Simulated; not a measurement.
# AlSi (quartet): inputs that go wrong at distance Si1–Al2 = 8.318 Å

2 inputs are run for AlSi (quartet) as typed; the log has to tell whether the result can be used and what must change.

The runs use an electronic-structure code, Gaussian basis; the settings change from run to run.

23 further runs of the same task are left out: 19 that didn't finish, 4 set aside as unsound or not needed.

### 1 The system

The geometry derives from a PBE0/def2-TZVP stationary point (not a proven minimum). One bond is set to the value named and the two fragments are kept rigid.

2 atoms, charge 0, spin multiplicity 4.

Atoms are counted from 1 here; the program's logs count them from 0.

No contacts short enough for the rule that draws bonds.

### 2 Attempt 1

Contents of in.yaml:

```yaml
crystal:
  periodic: [false, false, false]
  atoms:
    - {symbol: Si, position_ang: [0.000000, 0.000000, 0.000000]}
    - {symbol: Al, position_ang: [0.000000, 0.000000, 8.318000]}
basis:
  gaussian: {orbitals: STO-3G}
magnetization: {spin_polarized: true, initial_magnetization: 3}
hamiltonian: {xc: {name: PBE0}}
correlation: {method: ccsdt_q_b, electrons: valence, diis_vectors: 4}
accuracy: high
```

On the command line:

```console
> dft run in.yaml --threads 1 --pin off --events-out ev --progress --plain --max-ram 2393MiB
```

Output:

```text
Functional definition: PBE0
  name "PBE0"
  cite "Adamo & Barone, J. Chem. Phys. 110, 6158 (1999) doi:10.1063/1.478522"
  cite "Perdew, Burke & Ernzerhof, Phys. Rev. Lett. 77, 3865 (1996) doi:10.1103/PhysRevLett.77.3865"
  parent pbe
  parameter a = 0.25
  parameter kappa = 0.804
  parameter beta = 0.06672455060314922
  exchange = (1 - a)*pbe_x(kappa = kappa, mu = beta*pi^2/3) + a*exact_x
  correlation = pbe_c(beta = beta)
252 factors; integrals over basis functions are off by at most 2.5e-9 eV
mean field evaluation 1: about -14281.7501 eV, gradient 6.3e0 eV
mean field evaluation 2: about -14281.7496 eV, gradient 6.3e0 eV
mean field evaluation 4: about -14281.8251 eV, gradient 3.7e0 eV
mean field evaluation 8: about -14281.8251 eV, gradient 3.7e0 eV
mean field evaluation 16: about -14286.9112 eV, gradient 1.1e-2 eV
mean field evaluation 32: about -14286.9092 eV, gradient 1.8e-1 eV
mean field evaluation 64: about -14283.5047 eV, gradient 7.6e0 eV
mean field evaluation 96: about -14286.9112 eV, gradient 6.9e-3 eV
mean field evaluation 128: about -14286.9144 eV, gradient 8.6e-5 eV
mean field evaluation 160: about -14283.4870 eV, gradient 7.4e0 eV
mean field evaluation 192: about -14286.9143 eV, gradient 1.9e-5 eV
mean field evaluation 224: about -14286.8843 eV, gradient 6.6e-1 eV
mean field evaluation 256: about -14286.9144 eV, gradient 2.8e-12 eV
mean field -14286.91435923 eV, -525.0344186833 hartree, gradient 2.8e-12 eV, S^2 3.750002; 12 other end points of the search recorded, 0 dependent functions left out
10 core orbitals not correlated: weight in the atoms' cores, before any rotation towards them, 1.000 or more for the frozen orbitals, at most 0.000 for the correlated occupied ones
reference -14266.90153562 eV, -524.2989609809 hartree; 5, 2 occupied and 3, 6 virtual orbitals, 252 factors
second order -0.59177417 eV of doubles, -0.49858952 eV of singles
cycle   1  -1.29861772 eV  change   -4.3e-1 eV  update   1.2e-1
cycle   2  -1.49838246 eV  change   -2.0e-1 eV  update   5.3e-2
cycle   3  -1.67566860 eV  change   -1.8e-1 eV  update   2.5e-2
cycle   4  -1.68485032 eV  change   -9.2e-3 eV  update   2.0e-3
cycle   5  -1.68657425 eV  change   -1.7e-3 eV  update   3.2e-4
cycle   6  -1.68605101 eV  change    5.2e-4 eV  update   1.3e-4
cycle   7  -1.68589529 eV  change    1.6e-4 eV  update   5.3e-5
cycle   8  -1.68587660 eV  change    1.9e-5 eV  update   1.8e-5
cycle   9  -1.68587596 eV  change    6.4e-7 eV  update   1.7e-5
cycle  10  -1.68587895 eV  change   -3.0e-6 eV  update   1.7e-5
cycle  11  -1.68587947 eV  change   -5.2e-7 eV  update   1.7e-5
cycle  12  -1.68587878 eV  change    6.9e-7 eV  update   1.7e-5
cycle  13  -1.68587378 eV  change    5.0e-6 eV  update   1.7e-5
cycle  14  -1.68587233 eV  change    1.5e-6 eV  update   1.7e-5
cycle  15  -1.68587540 eV  change   -3.1e-6 eV  update   1.7e-5
cycle  16  -1.68588269 eV  change   -7.3e-6 eV  update   1.6e-5
cycle  17  -1.68588065 eV  change    2.0e-6 eV  update   1.6e-5
cycle  18  -1.68588679 eV  change   -6.1e-6 eV  update   1.7e-5
cycle  19  -1.68589170 eV  change   -4.9e-6 eV  update   1.5e-5
cycle  20  -1.68589169 eV  change    9.4e-9 eV  update   1.9e-5
cycle  21  -1.68590135 eV  change   -9.7e-6 eV  update   2.2e-5
cycle  22  -1.68590030 eV  change    1.1e-6 eV  update   2.1e-5
cycle  23  -1.68589598 eV  change    4.3e-6 eV  update   1.6e-5
cycle  24  -1.68589184 eV  change    4.1e-6 eV  update   1.9e-5
cycle  25  -1.68589196 eV  change   -1.2e-7 eV  update   1.8e-5
cycle  26  -1.68589438 eV  change   -2.4e-6 eV  update   1.3e-5
cycle  27  -1.68589490 eV  change   -5.3e-7 eV  update   3.6e-6
cycle  28  -1.68589398 eV  change    9.2e-7 eV  update   1.3e-6
cycle  29  -1.68589408 eV  change   -9.9e-8 eV  update   1.9e-6
cycle  30  -1.68589424 eV  change   -1.6e-7 eV  update   1.9e-6
cycle  31  -1.68589425 eV  change   -1.4e-8 eV  update   6.7e-6
cycle  32  -1.68589426 eV  change   -8.7e-9 eV  update   5.4e-6
cycle  33  -1.68589429 eV  change   -2.8e-8 eV  update   1.0e-5
cycle  34  -1.68589431 eV  change   -2.2e-8 eV  update   1.8e-5
cycle  35  -1.68589433 eV  change   -1.9e-8 eV  update   4.8e-5
cycle  36  -1.68589432 eV  change    8.4e-9 eV  update   1.7e-4
cycle  37  -1.68589431 eV  change    9.8e-9 eV  update   5.2e-4
cycle  38  -1.68589430 eV  change    1.5e-8 eV  update   8.2e-4
cycle  39  -1.68589426 eV  change    3.2e-8 eV  update   8.5e-4
cycle  40  -1.68589424 eV  change    2.8e-8 eV  update   2.9e-4
cycle  41  -1.68589423 eV  change    8.8e-9 eV  update   2.2e-4
cycle  42  -1.68589422 eV  change    8.0e-9 eV  update   1.1e-4
cycle  43  -1.68589422 eV  change  -1.3e-11 eV  update   1.2e-4
cycle  44  -1.68589422 eV  change   -4.6e-9 eV  update   6.8e-4
cycle  45  -1.68589423 eV  change   -7.3e-9 eV  update   8.4e-4
cycle  46  -1.68589424 eV  change   -3.8e-9 eV  update   1.0e-4
cycle  47  -1.68589424 eV  change   -1.8e-9 eV  update   8.2e-5
cycle  48  -1.68589423 eV  change    5.6e-9 eV  update   6.7e-5
cycle  49  -1.68589423 eV  change    4.5e-9 eV  update   7.4e-5
cycle  50  -1.68589423 eV  change   8.8e-10 eV  update   1.6e-4
cycle  51  -1.68589424 eV  change   -9.8e-9 eV  update   2.9e-4
cycle  52  -1.68589426 eV  change   -1.9e-8 eV  update   3.7e-4
cycle  53  -1.68589429 eV  change   -3.0e-8 eV  update   6.3e-4
cycle  54  -1.68589430 eV  change   -1.8e-8 eV  update   1.5e-3
cycle  55  -1.68589430 eV  change    8.1e-9 eV  update   1.4e-3
cycle  56  -1.68589427 eV  change    2.7e-8 eV  update   1.8e-3
cycle  57  -1.68589424 eV  change    2.5e-8 eV  update   3.8e-4
cycle  58  -1.68589425 eV  change   -3.3e-9 eV  update   1.2e-3
cycle  59  -1.68589426 eV  change   -1.6e-8 eV  update   1.8e-3
cycle  60  -1.68589429 eV  change   -3.1e-8 eV  update   9.6e-4
cycle  61  -1.68589432 eV  change   -2.9e-8 eV  update   1.3e-3
cycle  62  -1.68589433 eV  change   -9.2e-9 eV  update   2.5e-3
cycle  63  -1.68589433 eV  change    4.4e-9 eV  update   4.1e-4
cycle  64  -1.68589431 eV  change    1.3e-8 eV  update   7.2e-4
cycle  65  -1.68589429 eV  change    2.4e-8 eV  update   1.4e-3
cycle  66  -1.68589429 eV  change  -5.1e-10 eV  update   1.1e-3
cycle  67  -1.68589431 eV  change   -1.5e-8 eV  update   5.0e-5
cycle  68  -1.68589433 eV  change   -2.2e-8 eV  update   1.7e-3
cycle  69  -1.68589435 eV  change   -2.0e-8 eV  update   5.6e-4
cycle  70  -1.68589435 eV  change    1.2e-9 eV  update   4.4e-4
cycle  71  -1.68589434 eV  change    1.0e-8 eV  update   1.4e-3
cycle  72  -1.68589433 eV  change    1.1e-8 eV  update   5.7e-4
cycle  73  -1.68589432 eV  change    3.8e-9 eV  update   2.7e-4
cycle  74  -1.68589433 eV  change   -6.0e-9 eV  update   1.5e-3
cycle  75  -1.68589434 eV  change   -1.3e-8 eV  update   2.0e-3
cycle  76  -1.68589435 eV  change   -1.4e-8 eV  update   3.8e-4
cycle  77  -1.68589437 eV  change   -1.8e-8 eV  update   1.9e-4
cycle  78  -1.68589438 eV  change   -7.7e-9 eV  update   1.6e-3
cycle  79  -1.68589438 eV  change   4.8e-10 eV  update   1.3e-3
cycle  80  -1.68589438 eV  change    1.4e-9 eV  update   1.1e-3
cycle  81  -1.68589437 eV  change    7.3e-9 eV  update   3.1e-3
cycle  82  -1.68589438 eV  change   -5.9e-9 eV  update   8.0e-4
cycle  83  -1.68589439 eV  change   -8.8e-9 eV  update   1.8e-3
cycle  84  -1.68589440 eV  change   -1.3e-8 eV  update   1.3e-3
cycle  85  -1.68589442 eV  change   -1.9e-8 eV  update   7.4e-4
cycle  86  -1.68589443 eV  change   -1.7e-8 eV  update   1.6e-3
cycle  87  -1.68589445 eV  change   -1.8e-8 eV  update   3.4e-3
cycle  88  -1.68589446 eV  change   -4.3e-9 eV  update   5.4e-4
cycle  89  -1.68589446 eV  change   -2.3e-9 eV  update   1.5e-3
cycle  90  -1.68589446 eV  change    1.9e-9 eV  update   1.1e-3
cycle  91  -1.68589446 eV  change   -1.4e-9 eV  update   2.8e-4
cycle  92  -1.68589446 eV  change   -1.2e-9 eV  update   9.1e-4
cycle  93  -1.68589446 eV  change   -1.5e-9 eV  update   8.0e-4
cycle  94  -1.68589446 eV  change   -1.5e-9 eV  update   1.8e-4
cycle  95  -1.68589446 eV  change  -6.9e-10 eV  update   5.2e-4
cycle  96  -1.68589446 eV  change  -7.8e-10 eV  update   4.7e-5
cycle  97  -1.68589446 eV  change   2.2e-11 eV  update   1.4e-4
cycle  98  -1.68589446 eV  change   2.1e-10 eV  update   2.1e-4
cycle  99  -1.68589446 eV  change   2.4e-10 eV  update   2.7e-4
cycle 100  -1.68589446 eV  change   5.5e-10 eV  update   1.3e-4
cycle 101  -1.68589446 eV  change   2.0e-10 eV  update   1.2e-4
cycle 102  -1.68589446 eV  change   3.6e-10 eV  update   7.2e-5
cycle 103  -1.68589446 eV  change   4.8e-10 eV  update   3.7e-4
cycle 104  -1.68589446 eV  change   6.7e-10 eV  update   4.9e-4
cycle 105  -1.68589446 eV  change    1.3e-9 eV  update   2.9e-4
cycle 106  -1.68589446 eV  change    4.4e-9 eV  update   2.0e-4
cycle 107  -1.68589445 eV  change    1.0e-8 eV  update   2.2e-4
cycle 108  -1.68589443 eV  change    1.5e-8 eV  update   2.0e-3
cycle 109  -1.68589442 eV  change    1.5e-8 eV  update   3.3e-3
cycle 110  -1.68589440 eV  change    1.7e-8 eV  update   3.9e-4
cycle 111  -1.68589439 eV  change    1.2e-8 eV  update   9.9e-4
cycle 112  -1.68589436 eV  change    2.4e-8 eV  update   4.7e-4
cycle 113  -1.68589434 eV  change    2.0e-8 eV  update   2.4e-3
cycle 114  -1.68589433 eV  change    9.9e-9 eV  update   3.7e-3
cycle 115  -1.68589433 eV  change    7.1e-9 eV  update   6.0e-4
cycle 116  -1.68589432 eV  change    5.3e-9 eV  update   6.9e-4
cycle 117  -1.68589432 eV  change    1.7e-9 eV  update   4.7e-4
cycle 118  -1.68589431 eV  change    4.3e-9 eV  update   7.2e-4
cycle 119  -1.68589431 eV  change   4.0e-10 eV  update   9.8e-4
cycle 120  -1.68589431 eV  change   2.7e-10 eV  update   9.5e-5
cycle 121  -1.68589431 eV  change  -2.5e-10 eV  update   5.4e-5
cycle 122  -1.68589432 eV  change   -1.4e-9 eV  update   6.2e-4
cycle 123  -1.68589432 eV  change   -1.2e-9 eV  update   8.6e-5
cycle 124  -1.68589432 eV  change  -9.6e-10 eV  update   4.9e-4
cycle 125  -1.68589432 eV  change  -8.5e-10 eV  update   2.4e-4
cycle 126  -1.68589432 eV  change   -1.2e-9 eV  update   2.5e-4
cycle 127  -1.68589432 eV  change   -2.2e-9 eV  update   2.9e-4
cycle 128  -1.68589433 eV  change   -3.7e-9 eV  update   4.7e-4
cycle 129  -1.68589433 eV  change   -2.1e-9 eV  update   3.5e-4
cycle 130  -1.68589433 eV  change   -1.7e-9 eV  update   2.9e-4
cycle 131  -1.68589433 eV  change   -2.2e-9 eV  update   6.6e-5
cycle 132  -1.68589433 eV  change   -2.3e-9 eV  update   5.9e-4
cycle 133  -1.68589433 eV  change   -1.4e-9 eV  update   3.7e-4
cycle 134  -1.68589434 eV  change   -1.0e-9 eV  update   3.1e-4
cycle 135  -1.68589434 eV  change  -3.4e-10 eV  update   1.9e-4
cycle 136  -1.68589434 eV  change  -2.1e-10 eV  update   1.3e-4
cycle 137  -1.68589434 eV  change  -4.6e-10 eV  update   1.8e-4
cycle 138  -1.68589434 eV  change   4.2e-11 eV  update   7.1e-5
cycle 139  -1.68589434 eV  change   6.3e-11 eV  update   1.2e-4
cycle 140  -1.68589434 eV  change   2.3e-12 eV  update   1.5e-4
cycle 141  -1.68589434 eV  change   3.9e-10 eV  update   1.2e-4
cycle 142  -1.68589434 eV  change   9.9e-11 eV  update   5.6e-5
cycle 143  -1.68589434 eV  change   8.8e-10 eV  update   2.9e-5
cycle 144  -1.68589433 eV  change    2.3e-9 eV  update   2.8e-4
cycle 145  -1.68589433 eV  change    2.5e-9 eV  update   8.9e-4
cycle 146  -1.68589433 eV  change    1.6e-9 eV  update   1.3e-4
cycle 147  -1.68589433 eV  change    1.5e-9 eV  update   4.3e-4
cycle 148  -1.68589433 eV  change   6.1e-10 eV  update   1.9e-4
cycle 149  -1.68589433 eV  change    1.5e-9 eV  update   2.7e-4
cycle 150  -1.68589433 eV  change   2.9e-10 eV  update   2.4e-4
cycle 151  -1.68589433 eV  change  -6.1e-11 eV  update   2.4e-4
cycle 152  -1.68589432 eV  change   3.3e-10 eV  update   2.2e-4
cycle 153  -1.68589433 eV  change  -3.3e-10 eV  update   1.3e-4
cycle 154  -1.68589433 eV  change  -6.5e-10 eV  update   2.2e-4
cycle 155  -1.68589433 eV  change  -5.8e-10 eV  update   1.0e-4
cycle 156  -1.68589433 eV  change  -6.3e-10 eV  update   2.2e-4
cycle 157  -1.68589433 eV  change   -1.9e-9 eV  update   3.7e-4
cycle 158  -1.68589433 eV  change   -1.0e-9 eV  update   1.6e-4
cycle 159  -1.68589433 eV  change  -6.1e-10 eV  update   4.8e-4
cycle 160  -1.68589433 eV  change   6.2e-10 eV  update   5.5e-4
cycle 161  -1.68589433 eV  change    1.6e-9 eV  update   4.4e-4
cycle 162  -1.68589432 eV  change    4.4e-9 eV  update   8.1e-4
cycle 163  -1.68589432 eV  change    5.8e-9 eV  update   1.3e-3
cycle 164  -1.68589431 eV  change    3.6e-9 eV  update   5.7e-4
cycle 165  -1.68589431 eV  change    2.3e-9 eV  update   1.3e-3
cycle 166  -1.68589431 eV  change   5.6e-11 eV  update   4.1e-4
cycle 167  -1.68589431 eV  change   1.6e-10 eV  update   2.2e-4
cycle 168  -1.68589431 eV  change   8.5e-10 eV  update   1.2e-3
cycle 169  -1.68589431 eV  change    1.1e-9 eV  update   2.3e-3
cycle 170  -1.68589431 eV  change   9.2e-10 eV  update   7.1e-4
cycle 171  -1.68589431 eV  change   6.6e-10 eV  update   5.4e-5
cycle 172  -1.68589431 eV  change    2.3e-9 eV  update   1.1e-3
cycle 173  -1.68589431 eV  change    1.0e-9 eV  update   3.5e-3
cycle 174  -1.68589430 eV  change   8.1e-10 eV  update   1.2e-3
cycle 175  -1.68589430 eV  change  -3.9e-10 eV  update   8.7e-4
cycle 176  -1.68589430 eV  change   1.1e-10 eV  update   5.5e-4
cycle 177  -1.68589430 eV  change  -1.1e-10 eV  update   7.3e-5
cycle 178  -1.68589430 eV  change  -2.1e-10 eV  update   1.8e-4
cycle 179  -1.68589431 eV  change  -2.9e-10 eV  update   9.7e-7
cycle 180  -1.68589431 eV  change  -1.7e-10 eV  update   5.4e-5
cycle 181  -1.68589431 eV  change  -3.1e-10 eV  update   3.9e-6
cycle 182  -1.68589431 eV  change   9.4e-11 eV  update   2.7e-4
cycle 183  -1.68589431 eV  change  -3.6e-10 eV  update   1.5e-5
cycle 184  -1.68589431 eV  change  -9.2e-10 eV  update   4.3e-4
cycle 185  -1.68589431 eV  change   -1.6e-9 eV  update   1.7e-4
cycle 186  -1.68589431 eV  change  -1.9e-12 eV  update   3.2e-4
cycle 187  -1.68589431 eV  change  -3.8e-10 eV  update   1.7e-5
cycle 188  -1.68589431 eV  change  -9.5e-11 eV  update   1.3e-4
cycle 189  -1.68589431 eV  change   7.1e-12 eV  update   3.9e-5
cycle 190  -1.68589431 eV  change  -8.3e-11 eV  update   4.6e-5
cycle 191  -1.68589431 eV  change  -4.5e-12 eV  update   3.5e-6
cycle 192  -1.68589431 eV  change   4.0e-11 eV  update   5.2e-7
cycle 193  -1.68589431 eV  change  -2.2e-12 eV  update   1.3e-5
cycle 194  -1.68589431 eV  change  -5.3e-12 eV  update   1.8e-5
cycle 195  -1.68589431 eV  change   4.6e-11 eV  update   1.8e-5
cycle 196  -1.68589431 eV  change   1.3e-10 eV  update   6.2e-6
cycle 197  -1.68589431 eV  change   2.9e-10 eV  update   2.3e-5
cycle 198  -1.68589431 eV  change   1.7e-10 eV  update   3.3e-5
cycle 199  -1.68589431 eV  change   5.0e-11 eV  update   4.0e-5
cycle 200  -1.68589431 eV  change   7.5e-11 eV  update   2.7e-5
cycle 201  -1.68589431 eV  change   2.4e-11 eV  update   1.9e-5
cycle 202  -1.68589431 eV  change   3.9e-11 eV  update   7.4e-6
cycle 203  -1.68589431 eV  change   4.8e-11 eV  update   6.2e-6
cycle 204  -1.68589431 eV  change   6.4e-11 eV  update   7.5e-6
cycle 205  -1.68589431 eV  change   8.1e-11 eV  update   2.4e-5
cycle 206  -1.68589431 eV  change   2.6e-11 eV  update   1.2e-5
cycle 207  -1.68589431 eV  change  -2.0e-11 eV  update   1.2e-5
cycle 208  -1.68589431 eV  change   2.7e-11 eV  update   1.2e-5
cycle 209  -1.68589431 eV  change   1.1e-10 eV  update   8.0e-6
cycle 210  -1.68589431 eV  change   7.0e-11 eV  update   5.3e-5
cycle 211  -1.68589431 eV  change  -5.1e-12 eV  update   1.0e-5
cycle 212  -1.68589431 eV  change   4.7e-12 eV  update   4.6e-5
cycle 213  -1.68589431 eV  change   4.1e-11 eV  update   3.6e-5
cycle 214  -1.68589431 eV  change  -1.9e-12 eV  update   2.7e-5
cycle 215  -1.68589431 eV  change   2.8e-11 eV  update   2.3e-5
cycle 216  -1.68589431 eV  change   8.8e-11 eV  update   4.1e-5
cycle 217  -1.68589431 eV  change   1.8e-10 eV  update   1.2e-4
cycle 218  -1.68589431 eV  change   7.1e-11 eV  update   8.3e-5
cycle 219  -1.68589431 eV  change   4.8e-11 eV  update   1.8e-5
cycle 220  -1.68589431 eV  change   4.0e-11 eV  update   2.0e-5
cycle 221  -1.68589431 eV  change   1.0e-11 eV  update   2.2e-5
cycle 222  -1.68589431 eV  change   1.5e-11 eV  update   4.2e-5
cycle 223  -1.68589431 eV  change   5.2e-12 eV  update   3.5e-5
cycle 224  -1.68589431 eV  change  -6.3e-12 eV  update   3.7e-5
cycle 225  -1.68589431 eV  change   2.8e-11 eV  update   1.8e-5
cycle 226  -1.68589431 eV  change   2.8e-11 eV  update   1.5e-5
cycle 227  -1.68589431 eV  change   4.4e-11 eV  update   4.9e-6
cycle 228  -1.68589431 eV  change  -6.4e-11 eV  update   5.1e-6
cycle 229  -1.68589431 eV  change  -1.5e-11 eV  update   1.1e-5
cycle 230  -1.68589431 eV  change  -4.4e-12 eV  update   2.9e-5
cycle 231  -1.68589431 eV  change   3.3e-11 eV  update   1.8e-5
cycle 232  -1.68589431 eV  change   1.8e-11 eV  update   2.8e-6
cycle 233  -1.68589431 eV  change  -2.3e-11 eV  update   2.1e-5
cycle 234  -1.68589431 eV  change  -8.0e-12 eV  update   2.9e-5
cycle 235  -1.68589431 eV  change  -3.4e-12 eV  update   4.1e-6
cycle 236  -1.68589431 eV  change   8.2e-12 eV  update   4.9e-6
cycle 237  -1.68589431 eV  change  -7.7e-12 eV  update   5.0e-6
cycle 238  -1.68589431 eV  change   7.6e-12 eV  update   3.4e-5
cycle 239  -1.68589431 eV  change   6.3e-11 eV  update   1.6e-5
cycle 240  -1.68589431 eV  change  -5.3e-12 eV  update   2.4e-5
cycle 241  -1.68589431 eV  change   3.7e-11 eV  update   2.0e-5
cycle 242  -1.68589431 eV  change  -7.4e-12 eV  update   1.9e-5
cycle 243  -1.68589431 eV  change  -5.3e-12 eV  update   1.1e-5
cycle 244  -1.68589431 eV  change   6.2e-12 eV  update   1.2e-5
cycle 245  -1.68589431 eV  change   2.7e-11 eV  update   3.3e-5
cycle 246  -1.68589431 eV  change   2.3e-10 eV  update   2.3e-5
cycle 247  -1.68589431 eV  change   1.3e-10 eV  update   4.5e-5
cycle 248  -1.68589431 eV  change   1.9e-10 eV  update   4.3e-5
cycle 249  -1.68589431 eV  change   3.3e-10 eV  update   1.7e-5
cycle 250  -1.68589431 eV  change   1.4e-10 eV  update   1.8e-4
cycle 251  -1.68589431 eV  change   8.2e-11 eV  update   6.7e-6
cycle 252  -1.68589431 eV  change   9.4e-11 eV  update   3.7e-5
cycle 253  -1.68589431 eV  change   3.0e-10 eV  update   1.3e-4
cycle 254  -1.68589431 eV  change   3.0e-10 eV  update   9.9e-5
cycle 255  -1.68589430 eV  change   2.3e-10 eV  update   1.5e-4
cycle 256  -1.68589430 eV  change   1.6e-10 eV  update   9.7e-5
cycle 257  -1.68589430 eV  change   2.4e-10 eV  update   1.1e-5
cycle 258  -1.68589430 eV  change   2.0e-10 eV  update   2.3e-4
cycle 259  -1.68589430 eV  change   1.3e-10 eV  update   2.0e-4
cycle 260  -1.68589430 eV  change   6.4e-11 eV  update   6.5e-5
cycle 261  -1.68589430 eV  change   3.8e-11 eV  update   1.5e-5
cycle 262  -1.68589430 eV  change   2.7e-11 eV  update   2.3e-5
cycle 263  -1.68589430 eV  change   4.4e-11 eV  update   6.0e-5
cycle 264  -1.68589430 eV  change  -7.8e-13 eV  update   4.4e-5
cycle 265  -1.68589430 eV  change   5.6e-13 eV  update   6.4e-6
cycle 266  -1.68589430 eV  change  -7.4e-12 eV  update   6.2e-6
cycle 267  -1.68589430 eV  change  -2.0e-11 eV  update   2.1e-5
cycle 268  -1.68589430 eV  change  -1.3e-11 eV  update   2.0e-5
cycle 269  -1.68589430 eV  change  -1.3e-11 eV  update   1.9e-5
cycle 270  -1.68589430 eV  change  -9.2e-12 eV  update   1.7e-6
cycle 271  -1.68589430 eV  change  -6.5e-12 eV  update   8.3e-7
cycle 272  -1.68589430 eV  change  -5.4e-13 eV  update   3.3e-6
cycle 273  -1.68589430 eV  change  -3.0e-12 eV  update   4.8e-6
cycle 274  -1.68589430 eV  change   5.2e-12 eV  update   1.3e-6
cycle 275  -1.68589430 eV  change   6.4e-13 eV  update   1.1e-5
cycle 276  -1.68589430 eV  change   1.9e-11 eV  update   7.0e-6
cycle 277  -1.68589430 eV  change   1.8e-11 eV  update   3.0e-5
cycle 278  -1.68589430 eV  change   1.3e-10 eV  update   3.9e-5
cycle 279  -1.68589430 eV  change   9.5e-11 eV  update   2.3e-5
cycle 280  -1.68589430 eV  change   8.3e-11 eV  update   1.9e-5
cycle 281  -1.68589430 eV  change   1.1e-10 eV  update   1.2e-5
cycle 282  -1.68589430 eV  change   1.5e-10 eV  update   2.2e-5
cycle 283  -1.68589430 eV  change   4.2e-11 eV  update   7.2e-5
cycle 284  -1.68589430 eV  change   6.2e-11 eV  update   3.7e-5
cycle 285  -1.68589430 eV  change   3.9e-11 eV  update   1.4e-5
cycle 286  -1.68589430 eV  change   5.8e-11 eV  update   1.5e-5
cycle 287  -1.68589430 eV  change   7.1e-11 eV  update   1.5e-5
cycle 288  -1.68589430 eV  change   4.9e-11 eV  update   2.9e-5
cycle 289  -1.68589430 eV  change   9.4e-12 eV  update   1.6e-5
cycle 290  -1.68589430 eV  change   2.8e-11 eV  update   3.0e-6
cycle 291  -1.68589430 eV  change   2.5e-11 eV  update   1.4e-5
cycle 292  -1.68589430 eV  change   3.8e-11 eV  update   3.9e-6
cycle 293  -1.68589430 eV  change   3.6e-11 eV  update   3.3e-5
cycle 294  -1.68589430 eV  change   3.1e-11 eV  update   2.7e-5
cycle 295  -1.68589430 eV  change   6.6e-11 eV  update   2.1e-6
cycle 296  -1.68589430 eV  change   8.8e-11 eV  update   4.3e-5
cycle 297  -1.68589430 eV  change   1.8e-10 eV  update   5.4e-5
cycle 298  -1.68589430 eV  change   1.3e-10 eV  update   5.9e-5
cycle 299  -1.68589430 eV  change   8.8e-11 eV  update   6.0e-5
Error: not converged in 300 cycles: update norm 1.358e-5, energy change 6.948e-11 eV, smallest ratio of the change in the update to the step in singles and doubles: 4.5e-4
```

Run time: 23 s. Hardware: 1 thread of Arm Neoverse V1, shared host.

Diagnosis: The run did not converge. It says: «not converged in 300 cycles: update norm 1.358e-5, energy change 6.948e-11 eV, smallest ratio of the change in the update to the step in singles and doubles: 4.5e-4». 

(Continued in part 2 of 2.)
